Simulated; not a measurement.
Q: C (graphite, P6_3/mmc) is relaxed with PBE+D3(BJ) (plane waves, PAW). What lattice parameters of the conventional cell result?

A: a = 2.465 Å, c = 6.755 Å.

Q: Is it a metal or does it have a gap at this level?

A: No gap at this level.

Measured, for comparison: c (Å) 6.670 [0 K or low temperature; as given in Kristian Berland, Øyvind Borck, Per Hyldgaard, Computer Physics Communications (2010), arXiv:1007.3305] against 6.755. The calculation is for a static lattice.

The cell was relaxed with PBE+D3(BJ) under the symmetry of its start.

Potentials: the later of the program's two PAW sets.
